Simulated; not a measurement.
# AlN (singlet): one geometry, many settings

Aim: run AlN (singlet) at one geometry under a spread of methods and options, and see what each costs and gives.

Program: an electronic-structure code, Gaussian basis. Level of theory: the settings change from run to run. These are calculated values, not measurements.

13 further runs of the same task are left out: 2 for a known fault of the program, 8 that didn't finish, 3 set aside as unsound or not needed.

## 1. The system

The geometry is a PBE0/def2-TZVP stationary point (not a proven minimum).

2 atoms, charge 0, spin multiplicity 1.

Atoms are counted from 1 here; the program's logs count them from 0.

Bond lengths: Al1–N2 1.668 Å.

As a file:

```mol
AlN
  3D, bonds by distance, orders not assigned

  2  1  0  0  0  0  0  0  0  0999 V2000
    0.0000    0.0000    0.0000 Al  0  0
    0.0000    0.0000    1.6681 N   0  0
  1  2  8  0
M  END
```

## 2. MRCISD+Q(4,5)/6-31G

Contents of in.yaml:

```yaml
crystal:
  periodic: [false, false, false]
  atoms:
    - {symbol: Al, position_ang: [0.000000, 0.000000, 0.000000]}
    - {symbol: N, position_ang: [0.000000, 0.000000, 1.668087]}
basis:
  gaussian: {orbitals: 6-31G}
correlation: {method: fic_mrcisd_q, electrons: outside_noble_gas, active_space: {window: {electrons: 4, orbitals: 5}}}
```

On the command line:

```
> dft run in.yaml --threads 1 --pin off --events-out ev --progress --plain --max-ram 2176MiB
```

Log:

```text
Functional definition: HF
  name "HF"
  cite "Fock, Z. Phys. 61, 126 (1930) doi:10.1007/BF01340294"
  parent pbe
  exchange = exact_x
  correlation = 0
271 factors; integrals over basis functions are off by at most 1.1e-4 eV
mean field evaluation 1: about -8048.4738 eV, gradient 5.1e1 eV
mean field evaluation 2: about -8048.4767 eV, gradient 5.1e1 eV
mean field evaluation 4: about -8057.1873 eV, gradient 4.0e0 eV
mean field evaluation 8: about -8057.7503 eV, gradient 3.2e-1 eV
mean field evaluation 16: about -8057.7806 eV, gradient 6.7e-1 eV
mean field evaluation 32: about -8057.7523 eV, gradient 8.1e-5 eV
mean field evaluation 64: about -8057.7530 eV, gradient 6.7e-2 eV
mean field evaluation 96: about -8057.7587 eV, gradient 9.5e-2 eV
mean field evaluation 128: about -8057.7585 eV, gradient 2.5e-1 eV
mean field evaluation 160: about -8057.7549 eV, gradient 4.3e-2 eV
mean field -8057.85440271 eV, -296.1206874898 hartree, gradient 3.6e-6 eV, S^2 0.000000; 13 other end points of the search recorded, 0 dependent functions left out; unrestricted orbitals would lower it
reference -8057.75821338 eV, -296.1171525972 hartree; 10, 10 occupied and 12, 12 virtual orbitals, 271 factors
state -8060.43760135 eV, -296.2156182886 hartree
contracted CI cycle   1: correlation 0.00000000 eV, 0.0000000000 hartree, residual 1.22e1 eV
contracted CI cycle   2: correlation -2.45538435 eV, -0.0902337104 hartree, residual 2.95e0 eV
contracted CI cycle   3: correlation -2.72534048 eV, -0.1001544155 hartree, residual 1.42e0 eV
contracted CI cycle   4: correlation -2.78306813 eV, -0.1022758672 hartree, residual 5.40e-1 eV
contracted CI cycle   5: correlation -2.79092814 eV, -0.1025647174 hartree, residual 2.24e-1 eV
contracted CI cycle   6: correlation -2.79211445 eV, -0.1026083136 hartree, residual 9.82e-2 eV
contracted CI cycle   7: correlation -2.79238974 eV, -0.1026184302 hartree, residual 5.93e-2 eV
contracted CI cycle   8: correlation -2.79254208 eV, -0.1026240287 hartree, residual 5.46e-2 eV
contracted CI cycle   9: correlation -2.79265244 eV, -0.1026280841 hartree, residual 3.45e-2 eV
contracted CI cycle  10: correlation -2.79268263 eV, -0.1026291937 hartree, residual 1.38e-2 eV
contracted CI cycle  11: correlation -2.79268689 eV, -0.1026293502 hartree, residual 5.19e-3 eV
contracted CI cycle  12: correlation -2.79268755 eV, -0.1026293747 hartree, residual 2.46e-3 eV
contracted CI cycle  13: correlation -2.79268771 eV, -0.1026293803 hartree, residual 1.25e-3 eV
state -8060.43760135 eV, -296.2156182886 hartree; corrected -8063.53920748 eV, -296.3296002117 hartree
Total energy: -8063.53920748 eV, -296.3296002117 hartree
```

Wall time 3.8 s (1 thread of AMD EPYC 7R43, shared host).

From the report: 52 determinants; active occupations 1.82, 1.71, 0.32, 0.16, 0.00.

## 3. CISD/def2-TZVP

Contents of in.yaml:

```yaml
crystal:
  periodic: [false, false, false]
  atoms:
    - {symbol: Al, position_ang: [0.000000, 0.000000, 0.000000]}
    - {symbol: N, position_ang: [0.000000, 0.000000, 1.668087]}
basis:
  gaussian: {orbitals: def2-TZVP}
correlation: {active_space: {ras: {orbitals: [4, 0, 58], electrons: 8, max_holes: 2, max_particles: 2}, fixed_orbitals: true}}
output: {forces: true}
```

Launched as before.

Log:

```text
Functional definition: HF
  name "HF"
  cite "Fock, Z. Phys. 61, 126 (1930) doi:10.1007/BF01340294"
  parent pbe
  exchange = exact_x
  correlation = 0
421 factors; integrals over basis functions are off by at most 1.4e-3 eV
mean field evaluation 1: about -8050.4663 eV, gradient 5.5e1 eV
mean field evaluation 2: about -8050.4715 eV, gradient 5.5e1 eV
mean field evaluation 4: about -8059.0649 eV, gradient 6.1e0 eV
mean field evaluation 8: about -8059.7517 eV, gradient 4.8e-1 eV
mean field evaluation 16: about -8059.7535 eV, gradient 8.6e-7 eV
mean field evaluation 32: about -8060.0877 eV, gradient 3.8e-6 eV
mean field evaluation 64: about -8039.1433 eV, gradient 4.0e1 eV
mean field evaluation 96: about -8053.6846 eV, gradient 4.5e1 eV
mean field evaluation 128: about -8060.0874 eV, gradient 2.2e-1 eV
mean field evaluation 160: about -8060.0470 eV, gradient 4.8e-1 eV
mean field evaluation 192: about -8059.7535 eV, gradient 1.7e-4 eV
mean field -8060.08770734 eV, -296.2027599212 hartree, gradient 3.8e-6 eV, S^2 0.000000; 14 other end points of the search recorded, 0 dependent functions left out
reference -8060.08770734 eV, -296.2027599212 hartree; 10, 10 occupied and 58, 58 virtual orbitals, 421 factors
state -8066.22381188 eV, -296.4282576036 hartree
the calculation of the forces begins
Total energy: -8066.22381188 eV, -296.4282576036 hartree
Atom 0 at     0.000000     0.000000     0.000000 Å, force    -0.000001     0.000000     0.986460 eV/Å
Atom 1 at     0.000000     0.000000     1.668087 Å, force     0.000001    -0.000000    -0.986460 eV/Å
Dipole moment:    -0.742126    -0.000000    -1.209232 e Å
```

Run time: 19 s. Hardware: 1 thread of AMD EPYC 7R43, shared host; peak memory 0.52 GiB.

From the report: 37,747 determinants.

## 4. MRCISD+Q(relaxed)(4,6)/6-31G

Contents of in.yaml:

```yaml
crystal:
  periodic: [false, false, false]
  atoms:
    - {symbol: Al, position_ang: [0.000000, 0.000000, 0.000000]}
    - {symbol: N, position_ang: [0.000000, 0.000000, 1.668087]}
basis:
  gaussian: {orbitals: 6-31G}
correlation: {method: fic_mrcisd_q_relaxed, electrons: outside_noble_gas, active_space: {window: {electrons: 4, orbitals: 6}, states: [{multiplicity: 1, weights: [1, 1, 1]}], root: 0}}
accuracy: high
```

Launched as before.

Log:

```text
Functional definition: HF
  name "HF"
  cite "Fock, Z. Phys. 61, 126 (1930) doi:10.1007/BF01340294"
  parent pbe
  exchange = exact_x
  correlation = 0
475 factors; integrals over basis functions are off by at most 3.3e-9 eV
mean field evaluation 1: about -8048.4728 eV, gradient 5.1e1 eV
mean field evaluation 2: about -8048.4762 eV, gradient 5.1e1 eV
mean field evaluation 4: about -8057.1873 eV, gradient 4.0e0 eV
mean field evaluation 8: about -8057.7503 eV, gradient 3.2e-1 eV
mean field evaluation 16: about -8057.7525 eV, gradient 2.6e-8 eV
mean field evaluation 32: about -8056.7795 eV, gradient 1.2e1 eV
mean field evaluation 64: about -8057.7584 eV, gradient 1.4e-4 eV
mean field evaluation 96: about -8057.7875 eV, gradient 7.9e-1 eV
mean field evaluation 128: about -8057.8419 eV, gradient 3.9e-1 eV
mean field evaluation 160: about -8057.7449 eV, gradient 7.6e-1 eV
mean field -8057.85456593 eV, -296.1206934878 hartree, gradient 4.5e-8 eV, S^2 0.000000; 13 other end points of the search recorded, 0 dependent functions left out; unrestricted orbitals would lower it
reference -8057.75836923 eV, -296.1171583243 hartree; 10, 10 occupied and 12, 12 virtual orbitals, 475 factors
state -8059.98334470 eV, -296.1989246647 hartree
state -8059.98334470 eV, -296.1989246647 hartree
state -8059.17097742 eV, -296.1690707179 hartree
contracted CI cycle   1: correlation -0.00000000 eV, -0.0000000000 hartree, residual 1.20e1 eV
contracted CI cycle   2: correlation -2.21317298 eV, -0.0813326068 hartree, residual 2.95e0 eV
contracted CI cycle   3: correlation -2.42929996 eV, -0.0892751270 hartree, residual 1.72e0 eV
contracted CI cycle   4: correlation -2.51020312 eV, -0.0922482631 hartree, residual 1.03e0 eV
contracted CI cycle   5: correlation -2.54448993 eV, -0.0935082803 hartree, residual 6.90e-1 eV
contracted CI cycle   6: correlation -2.55715011 eV, -0.0939735331 hartree, residual 3.56e-1 eV
contracted CI cycle   7: correlation -2.56008970 eV, -0.0940815613 hartree, residual 1.54e-1 eV
contracted CI cycle   8: correlation -2.56062560 eV, -0.0941012553 hartree, residual 7.78e-2 eV
contracted CI cycle   9: correlation -2.56077079 eV, -0.0941065906 hartree, residual 3.33e-2 eV
contracted CI cycle  10: correlation -2.56079918 eV, -0.0941076341 hartree, residual 1.36e-2 eV
contracted CI cycle  11: correlation -2.56080396 eV, -0.0941078098 hartree, residual 5.31e-3 eV
contracted CI cycle  12: correlation -2.56080468 eV, -0.0941078362 hartree, residual 2.39e-3 eV
contracted CI cycle  13: correlation -2.56080481 eV, -0.0941078409 hartree, residual 1.38e-3 eV
contracted CI cycle  14: correlation -2.56080485 eV, -0.0941078425 hartree, residual 7.61e-4 eV
contracted CI cycle  15: correlation -2.56080487 eV, -0.0941078432 hartree, residual 3.95e-4 eV
contracted CI cycle  16: correlation -2.56080487 eV, -0.0941078433 hartree, residual 1.71e-4 eV
contracted CI cycle  17: correlation -2.56080487 eV, -0.0941078434 hartree, residual 7.68e-5 eV
contracted CI cycle  18: correlation -2.56080487 eV, -0.0941078434 hartree, residual 3.71e-5 eV
contracted CI cycle  19: correlation -2.56080487 eV, -0.0941078434 hartree, residual 1.46e-5 eV
contracted CI cycle  20: correlation -2.56080487 eV, -0.0941078434 hartree, residual 6.03e-6 eV
contracted CI cycle  21: correlation -2.56080487 eV, -0.0941078434 hartree, residual 2.76e-6 eV
contracted CI cycle  22: correlation -2.56080487 eV, -0.0941078434 hartree, residual 1.37e-6 eV
contracted CI cycle   1: correlation -0.00000000 eV, -0.0000000000 hartree, residual 1.20e1 eV
contracted CI cycle   2: correlation -2.21317298 eV, -0.0813326068 hartree, residual 2.95e0 eV
contracted CI cycle   3: correlation -2.42929996 eV, -0.0892751270 hartree, residual 1.72e0 eV
contracted CI cycle   4: correlation -2.51020312 eV, -0.0922482631 hartree, residual 1.03e0 eV
contracted CI cycle   5: correlation -2.54448993 eV, -0.0935082803 hartree, residual 6.90e-1 eV
contracted CI cycle   6: correlation -2.55715011 eV, -0.0939735331 hartree, residual 3.56e-1 eV
contracted CI cycle   7: correlation -2.56008970 eV, -0.0940815613 hartree, residual 1.54e-1 eV
contracted CI cycle   8: correlation -2.56062560 eV, -0.0941012553 hartree, residual 7.78e-2 eV
contracted CI cycle   9: correlation -2.56077079 eV, -0.0941065906 hartree, residual 3.33e-2 eV
contracted CI cycle  10: correlation -2.56079918 eV, -0.0941076341 hartree, residual 1.36e-2 eV
contracted CI cycle  11: correlation -2.56080396 eV, -0.0941078098 hartree, residual 5.31e-3 eV
contracted CI cycle  12: correlation -2.56080468 eV, -0.0941078362 hartree, residual 2.39e-3 eV
contracted CI cycle  13: correlation -2.56080481 eV, -0.0941078409 hartree, residual 1.38e-3 eV
contracted CI cycle  14: correlation -2.56080485 eV, -0.0941078425 hartree, residual 7.61e-4 eV
contracted CI cycle  15: correlation -2.56080487 eV, -0.0941078432 hartree, residual 3.95e-4 eV
contracted CI cycle  16: correlation -2.56080487 eV, -0.0941078433 hartree, residual 1.71e-4 eV
contracted CI cycle  17: correlation -2.56080487 eV, -0.0941078434 hartree, residual 7.68e-5 eV
contracted CI cycle  18: correlation -2.56080487 eV, -0.0941078434 hartree, residual 3.71e-5 eV
contracted CI cycle  19: correlation -2.56080487 eV, -0.0941078434 hartree, residual 1.46e-5 eV
contracted CI cycle  20: correlation -2.56080487 eV, -0.0941078434 hartree, residual 6.03e-6 eV
contracted CI cycle  21: correlation -2.56080487 eV, -0.0941078434 hartree, residual 2.76e-6 eV
contracted CI cycle  22: correlation -2.56080487 eV, -0.0941078434 hartree, residual 1.37e-6 eV
state -8059.98334470 eV, -296.1989246647 hartree; corrected -8062.81946111 eV, -296.3031500205 hartree
state -8059.98334470 eV, -296.1989246647 hartree; corrected -8062.81946111 eV, -296.3031500205 hartree
contracted CI cycle   1: correlation -0.00000000 eV, -0.0000000000 hartree, residual 1.16e1 eV
contracted CI cycle   2: correlation -2.00568869 eV, -0.0737076999 hartree, residual 2.30e0 eV
contracted CI cycle   3: correlation -2.11318804 eV, -0.0776582279 hartree, residual 9.60e-1 eV
contracted CI cycle   4: correlation -2.13082666 eV, -0.0783064354 hartree, residual 4.23e-1 eV
contracted CI cycle   5: correlation -2.13481210 eV, -0.0784528978 hartree, residual 1.69e-1 eV
contracted CI cycle   6: correlation -2.13559610 eV, -0.0784817092 hartree, residual 8.03e-2 eV
contracted CI cycle   7: correlation -2.13576071 eV, -0.0784877583 hartree, residual 3.90e-2 eV
contracted CI cycle   8: correlation -2.13579967 eV, -0.0784891903 hartree, residual 1.93e-2 eV
contracted CI cycle   9: correlation -2.13580923 eV, -0.0784895415 hartree, residual 9.54e-3 eV
contracted CI cycle  10: correlation -2.13581189 eV, -0.0784896391 hartree, residual 4.56e-3 eV
contracted CI cycle  11: correlation -2.13581244 eV, -0.0784896595 hartree, residual 2.09e-3 eV
contracted CI cycle  12: correlation -2.13581255 eV, -0.0784896634 hartree, residual 1.18e-3 eV
contracted CI cycle  13: correlation -2.13581258 eV, -0.0784896648 hartree, residual 5.25e-4 eV
contracted CI cycle  14: correlation -2.13581259 eV, -0.0784896651 hartree, residual 2.29e-4 eV
contracted CI cycle  15: correlation -2.13581260 eV, -0.0784896652 hartree, residual 1.51e-4 eV
contracted CI cycle  16: correlation -2.13581260 eV, -0.0784896652 hartree, residual 1.06e-4 eV
contracted CI cycle  17: correlation -2.13581260 eV, -0.0784896652 hartree, residual 4.31e-5 eV
contracted CI cycle  18: correlation -2.13581260 eV, -0.0784896652 hartree, residual 1.60e-5 eV
contracted CI cycle  19: correlation -2.13581260 eV, -0.0784896652 hartree, residual 7.76e-6 eV
contracted CI cycle  20: correlation -2.13581260 eV, -0.0784896652 hartree, residual 3.23e-6 eV
contracted CI cycle   1: correlation 0.00000000 eV, 0.0000000000 hartree, residual 1.16e1 eV
contracted CI cycle   2: correlation -2.00568869 eV, -0.0737076999 hartree, residual 2.30e0 eV
contracted CI cycle   3: correlation -2.10931122 eV, -0.0775157577 hartree, residual 1.04e0 eV
contracted CI cycle   4: correlation -2.13016814 eV, -0.0782822353 hartree, residual 4.59e-1 eV
contracted CI cycle   5: correlation -2.13478706 eV, -0.0784519775 hartree, residual 1.75e-1 eV
contracted CI cycle   6: correlation -2.13557788 eV, -0.0784810397 hartree, residual 8.28e-2 eV
contracted CI cycle   7: correlation -2.13574656 eV, -0.0784872385 hartree, residual 4.37e-2 eV
contracted CI cycle   8: correlation -2.13579420 eV, -0.0784889890 hartree, residual 2.23e-2 eV
contracted CI cycle   9: correlation -2.13580793 eV, -0.0784894936 hartree, residual 1.11e-2 eV
contracted CI cycle  10: correlation -2.13581158 eV, -0.0784896277 hartree, residual 5.58e-3 eV
contracted CI cycle  11: correlation -2.13581231 eV, -0.0784896547 hartree, residual 2.92e-3 eV
contracted CI cycle  12: correlation -2.13581251 eV, -0.0784896621 hartree, residual 1.45e-3 eV
contracted CI cycle  13: correlation -2.13581258 eV, -0.0784896645 hartree, residual 6.42e-4 eV
contracted CI cycle  14: correlation -2.13581259 eV, -0.0784896650 hartree, residual 3.19e-4 eV
contracted CI cycle  15: correlation -2.13581259 eV, -0.0784896651 hartree, residual 1.91e-4 eV
contracted CI cycle  16: correlation -2.13581260 eV, -0.0784896652 hartree, residual 1.29e-4 eV
contracted CI cycle  17: correlation -2.13581260 eV, -0.0784896652 hartree, residual 5.99e-5 eV
contracted CI cycle  18: correlation -2.13581260 eV, -0.0784896652 hartree, residual 3.28e-5 eV
contracted CI cycle  19: correlation -2.13581260 eV, -0.0784896652 hartree, residual 1.21e-5 eV
contracted CI cycle  20: correlation -2.13581260 eV, -0.0784896652 hartree, residual 4.44e-6 eV
contracted CI cycle  21: correlation -2.13581260 eV, -0.0784896652 hartree, residual 2.09e-6 eV
state -8059.17097742 eV, -296.1690707179 hartree; corrected -8061.40060740 eV, -296.2510081082 hartree
Total energy: -8062.81946111 eV, -296.3031500205 hartree
```

Wall time 9.5 s (1 thread of AMD EPYC 7R43, shared host).

From the report: 56 determinants; active occupations (of the averaged states) 1.29, 1.23, 1.23, 0.12, 0.12, 0.02.

## 5. CCSDT(Q)/B/6-31G

Contents of in.yaml:

```yaml
crystal:
  periodic: [false, false, false]
  atoms:
    - {symbol: Al, position_ang: [0.000000, 0.000000, 0.000000]}
    - {symbol: N, position_ang: [0.000000, 0.000000, 1.668087]}
basis:
  gaussian: {orbitals: 6-31G}
magnetization: {spin_polarized: true, initial_magnetization: 0}
hamiltonian: {xc: {name: PBE0}}
correlation: {method: ccsdt_q_b, electrons: outside_noble_gas}
scf: {lower_state_search: off}
```

The command is unchanged.

Log:

```text
Functional definition: PBE0
  name "PBE0"
  cite "Adamo & Barone, J. Chem. Phys. 110, 6158 (1999) doi:10.1063/1.478522"
  cite "Perdew, Burke & Ernzerhof, Phys. Rev. Lett. 77, 3865 (1996) doi:10.1103/PhysRevLett.77.3865"
  parent pbe
  parameter a = 0.25
  parameter kappa = 0.804
  parameter beta = 0.06672455060314922
  exchange = (1 - a)*pbe_x(kappa = kappa, mu = beta*pi^2/3) + a*exact_x
  correlation = pbe_c(beta = beta)
these checks for a lower state are left out or cut short: stability, starts, cluster_reference, orbital_swaps, neighbouring_geometries, increment
455 factors; integrals over basis functions are off by at most 6.1e-8 eV
mean field evaluation 1: about -8052.9873 eV, gradient 6.0e1 eV
mean field evaluation 2: about -8052.9993 eV, gradient 6.0e1 eV
mean field evaluation 4: about -8061.9139 eV, gradient 4.4e1 eV
mean field evaluation 8: about -8075.4037 eV, gradient 3.7e0 eV
mean field evaluation 16: about -8075.4937 eV, gradient 2.2e-5 eV
mean field -8075.49366612 eV, -296.7689184637 hartree, gradient 8.3e-7 eV, S^2 0.000000; 0 other end points of the search recorded, 0 dependent functions left out
6 core orbitals not correlated: weight in the atoms' cores, before any rotation towards them, 1.000 or more for the frozen orbitals, at most 0.000 for the correlated occupied ones
reference -8056.99346022 eV, -296.0890484367 hartree; 4, 4 occupied and 12, 12 virtual orbitals, 455 factors
second order -6.78337423 eV of doubles, -0.28505966 eV of singles
cycle   1  -4.78364419 eV  change     1.9e0 eV  update   2.5e-1
cycle   2  -5.89181141 eV  change    -1.1e0 eV  update   1.9e-1
cycle   3  -6.17006299 eV  change   -2.8e-1 eV  update   5.6e-2
cycle   4  -6.40799524 eV  change   -2.4e-1 eV  update   4.2e-2
cycle   5  -6.52667412 eV  change   -1.2e-1 eV  update   2.1e-2
cycle   6  -6.51978083 eV  change    6.9e-3 eV  update   9.7e-3
cycle   7  -6.51109529 eV  change    8.7e-3 eV  update   3.8e-3
cycle   8  -6.51447624 eV  change   -3.4e-3 eV  update   2.1e-3
cycle   9  -6.51400389 eV  change    4.7e-4 eV  update   1.3e-3
cycle  10  -6.51340878 eV  change    6.0e-4 eV  update   8.4e-4
cycle  11  -6.51518525 eV  change   -1.8e-3 eV  update   5.8e-4
cycle  12  -6.51491970 eV  change    2.7e-4 eV  update   3.7e-4
cycle  13  -6.51505172 eV  change   -1.3e-4 eV  update   1.5e-4
cycle  14  -6.51523602 eV  change   -1.8e-4 eV  update   7.8e-5
cycle  15  -6.51527962 eV  change   -4.4e-5 eV  update   2.5e-5
cycle  16  -6.51528434 eV  change   -4.7e-6 eV  update   1.2e-5
cycle  17  -6.51531891 eV  change   -3.5e-5 eV  update   7.7e-6
cycle  18  -6.51532836 eV  change   -9.4e-6 eV  update   4.1e-6
cycle  19  -6.51533520 eV  change   -6.8e-6 eV  update   2.1e-6
cycle  20  -6.51533873 eV  change   -3.5e-6 eV  update   8.9e-7
cycle  21  -6.51533870 eV  change    3.7e-8 eV  update   3.3e-7
perturbative correction -0.11677875 eV, -0.0042915401 hartree
WARN: these amplitudes may be one of several solutions (largest doubles amplitude 0.31, level shift 1.00 eV)
Total energy: -8063.62557767 eV, -296.3327742575 hartree
Checks for a lower state left out: stability, starts, cluster_reference, orbital_swaps, neighbouring_geometries, increment
```

It took 7.5 s on 1 thread of AMD EPYC 7R43, shared host.

From the report: ⟨S²⟩ of the determinant 0.000 (pure singlet: 0.00); correlation -6.6321 eV; T1 0.032; largest double amplitude 0.31. The orbitals are Kohn-Sham ones, so correlation energy and T1 don't compare with those on Hartree-Fock orbitals. The report flags that the cluster equations may have other roots.

## 6. CISD/6-31G

Contents of in.yaml:

```yaml
crystal:
  periodic: [false, false, false]
  atoms:
    - {symbol: Al, position_ang: [0.000000, 0.000000, 0.000000]}
    - {symbol: N, position_ang: [0.000000, 0.000000, 1.668087]}
basis:
  gaussian: {orbitals: 6-31G}
correlation: {active_space: {ras: {orbitals: [4, 0, 12], electrons: 8, max_holes: 2, max_particles: 2}, fixed_orbitals: true}}
scf: {lower_state_search: full}
output: {forces: true}
```

Launched as before.

Log:

```text
Functional definition: HF
  name "HF"
  cite "Fock, Z. Phys. 61, 126 (1930) doi:10.1007/BF01340294"
  parent pbe
  exchange = exact_x
  correlation = 0
271 factors; integrals over basis functions are off by at most 1.1e-4 eV
mean field evaluation 1: about -8048.4738 eV, gradient 5.1e1 eV
mean field evaluation 2: about -8048.4767 eV, gradient 5.1e1 eV
mean field evaluation 4: about -8057.1873 eV, gradient 4.0e0 eV
mean field evaluation 8: about -8057.7503 eV, gradient 3.2e-1 eV
mean field evaluation 16: about -8057.7806 eV, gradient 6.7e-1 eV
mean field evaluation 32: about -8057.7523 eV, gradient 8.1e-5 eV
mean field evaluation 64: about -8057.7530 eV, gradient 6.7e-2 eV
mean field evaluation 96: about -8057.7587 eV, gradient 9.5e-2 eV
mean field evaluation 128: about -8057.7585 eV, gradient 2.5e-1 eV
mean field evaluation 160: about -8057.8544 eV, gradient 3.6e-6 eV
mean field -8057.85440271 eV, -296.1206874898 hartree, gradient 3.6e-6 eV, S^2 0.000000; 13 other end points of the search recorded, 0 dependent functions left out
reference -8057.85440271 eV, -296.1206874898 hartree; 10, 10 occupied and 12, 12 virtual orbitals, 271 factors
state -8062.03523995 eV, -296.2743304245 hartree
the calculation of the forces begins
Total energy: -8062.03523995 eV, -296.2743304245 hartree
Atom 0 at     0.000000     0.000000     0.000000 Å, force    -0.000003    -0.000000     3.737486 eV/Å
Atom 1 at     0.000000     0.000000     1.668087 Å, force     0.000003     0.000000    -3.737486 eV/Å
Dipole moment:    -0.340423     0.000000    -1.452176 e Å
```

Wall time 1.3 s (1 thread of AMD EPYC 7R43, shared host).

From the report: 1,681 determinants.

[end of part 1 of 2]
